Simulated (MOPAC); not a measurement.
Input for MOPAC: PM7 on C2H6 (SMILES CC), a point of a torsion scan.

```
PM7 1SCF PRECISE CHARGE=0 THREADS=1
C2H6

C     -0.75935885 1     0.07499043 1    -0.00192822 1
C      0.76210728 1    -0.04667759 1    -0.01040218 1
H     -1.20306360 1    -0.56327048 1    -0.76207198 1
H     -1.05995420 1     1.09634483 1    -0.22947047 1
H     -1.17059605 1    -0.18828277 1     0.96839753 1
H      1.12705000 1    -0.27078416 1    -1.00972628 1
H      1.08135725 1    -0.86320753 1     0.63506320 1
H      1.23269043 1     0.86592032 1     0.34413204 1
```

It printed:

```
*******************************************************************************
 **                                                                           **
 **                              MOPAC v23.2.5                                **
 **                                                                           **
 *******************************************************************************
 ** MOPAC's Digital Object Identifier: https://doi.org/10.5281/zenodo.6511958 **
 **                                                                           **
 ** Please cite the open-source release paper for use of this MOPAC version:  **
 ** J. E. Moussa and J. J. P. Stewart (2026)                                  **
 ** MOPAC: An open-source semiempirical molecular orbital program             **
 ** J. Open Source Softw., 11(119), 8025, https://doi.org/10.21105/joss.08025 **
 *******************************************************************************

                              PM7 CALCULATION RESULTS

 *******************************************************************************
 *  PM7        - The PM7 Hamiltonian to be used
 *
 *
 *
 *                 CHARGE ON SYSTEM = 0
 *
 *
 *
 *  PRECISE    - TIGHTER CRITERIA TO BE USED
 *  1SCF       - DO 1 SCF AND THEN STOP
 *  THREADS=1  - MULTI-THREADING NOT USED
 *  T=         - A TIME OF 172800.0 SECONDS REQUESTED
 *  DUMP=N     - RESTART FILE WRITTEN EVERY 7200.0 SECONDS REQUESTED
 *******************************************************************************
PM7 1SCF PRECISE CHARGE=0 THREADS=1
 C2H6

   ATOM   CHEMICAL          X               Y               Z
  NUMBER   SYMBOL      (ANGSTROMS)     (ANGSTROMS)     (ANGSTROMS)

     1       C         -0.75935885  *   0.07499043  *  -0.00192822  *
     2       C          0.76210728  *  -0.04667759  *  -0.01040218  *
     3       H         -1.20306360  *  -0.56327048  *  -0.76207198  *
     4       H         -1.05995420  *   1.09634483  *  -0.22947047  *
     5       H         -1.17059605  *  -0.18828277  *   0.96839753  *
     6       H          1.12705000  *  -0.27078416  *  -1.00972628  *
     7       H          1.08135725  *  -0.86320753  *   0.63506320  *
     8       H          1.23269043  *   0.86592032  *   0.34413204  *



          CARTESIAN COORDINATES

    NO.       ATOM           X           Y           Z

     1         C         -0.7594      0.0750     -0.0019
     2         C          0.7621     -0.0467     -0.0104
     3         H         -1.2031     -0.5633     -0.7621
     4         H         -1.0600      1.0963     -0.2295
     5         H         -1.1706     -0.1883      0.9684
     6         H          1.1271     -0.2708     -1.0097
     7         H          1.0814     -0.8632      0.6351
     8         H          1.2327      0.8659      0.3441

 General Reference for PM7:
 "Optimization of Parameters for Semiempirical Methods VI: More Modifications to the
 NDDO Approximations and Re-optimization of Parameters", J. J. P. Stewart, J. Mol. Mod., 1:32, 19 (2013)
 https://link.springer.com/article/10.1007/s00894-012-1667-x

           Empirical Formula: C2 H6  =     8 atoms



      MOLECULAR POINT GROUP   :   C2


      RHF CALCULATION, NO. OF DOUBLY OCCUPIED LEVELS = 7


 -------------------------------------------------------------------------------
 PM7 1SCF PRECISE CHARGE=0 THREADS=1
 C2H6



     1SCF WAS SPECIFIED, SO BFGS WAS NOT USED
     SCF FIELD WAS ACHIEVED


                              PM7 CALCULATION
                                                       MOPAC v23.2.5 Linux




          FINAL HEAT OF FORMATION =        -17.49005 KCAL/MOL =     -73.17838 KJ/MOL


          COSMO AREA              =         76.64 SQUARE ANGSTROMS
          COSMO VOLUME            =         58.10 CUBIC ANGSTROMS

          IONIZATION POTENTIAL    =         11.991301 EV
          HOMO LUMO ENERGIES (EV) =        -11.991  4.443
          NO. OF FILLED LEVELS    =          7
          MOLECULAR WEIGHT        =         30.0694         POINT GROUP:  C2

          MOLECULAR DIMENSIONS (Angstroms)

            Atom       Atom       Distance
            H     8    H     3     3.03301
            H     5    H     6     2.83232
            H     4    H     7     2.71150


          SCF CALCULATIONS        =          1





   ATOM   CHEMICAL          X               Y               Z
  NUMBER   SYMBOL      (ANGSTROMS)     (ANGSTROMS)     (ANGSTROMS)

     1       C         -0.75935885  *   0.07499043  *  -0.00192822  *
     2       C          0.76210728  *  -0.04667759  *  -0.01040218  *
     3       H         -1.20306360  *  -0.56327048  *  -0.76207198  *
     4       H         -1.05995420  *   1.09634483  *  -0.22947047  *
     5       H         -1.17059605  *  -0.18828277  *   0.96839753  *
     6       H          1.12705000  *  -0.27078416  *  -1.00972628  *
     7       H          1.08135725  *  -0.86320753  *   0.63506320  *
     8       H          1.23269043  *   0.86592032  *   0.34413204  *

                             CARTESIAN COORDINATES

   1    C       -0.759358850     0.074990430    -0.001928220
   2    C        0.762107280    -0.046677590    -0.010402180
   3    H       -1.203063600    -0.563270480    -0.762071980
   4    H       -1.059954200     1.096344830    -0.229470470
   5    H       -1.170596050    -0.188282770     0.968397530
   6    H        1.127050000    -0.270784160    -1.009726280
   7    H        1.081357250    -0.863207530     0.635063200
   8    H        1.232690430     0.865920320     0.344132040


           Empirical Formula: C2 H6  =     8 atoms



      MOLECULAR POINT GROUP   :   C2


                  EIGENVALUES
 -27.31128 -21.45461 -15.24211 -15.17670 -13.13894 -12.05353 -11.99130   4.44265
   5.63592   5.65805   6.18421   6.21649   7.01387   7.17627


              NET ATOMIC CHARGES AND DIPOLE CONTRIBUTIONS

  ATOM NO.   TYPE          CHARGE      No. of ELECS.   s-Pop       p-Pop
    1          C          -0.419798        4.4198     1.04527     3.37453
    2          C          -0.419799        4.4198     1.04527     3.37453
    3          H           0.139852        0.8601     0.86015
    4          H           0.139642        0.8604     0.86036
    5          H           0.140304        0.8597     0.85970
    6          H           0.139851        0.8601     0.86015
    7          H           0.139641        0.8604     0.86036
    8          H           0.140306        0.8597     0.85969
 DIPOLE           X         Y         Z       TOTAL
 POINT-CHG.    -0.000    -0.004    -0.009     0.010
 HYBRID        -0.000    -0.003    -0.006     0.007
 SUM           -0.001    -0.007    -0.015     0.016


          ATOMIC ORBITAL ELECTRON POPULATIONS

     Atom    s        px        py        pz
    1  C   1.04527   1.03420   1.17281   1.16752
    2  C   1.04527   1.03424   1.16863   1.17165
    3  H   0.86015
    4  H   0.86036
    5  H   0.85970
    6  H   0.86015
    7  H   0.86036
    8  H   0.85969

 **********************
 *                    *
 * JOB ENDED NORMALLY *
 *                    *
 **********************




 == MOPAC DONE ==
```

The run finished.

Cost: about 0.04 core-seconds (a rough figure).
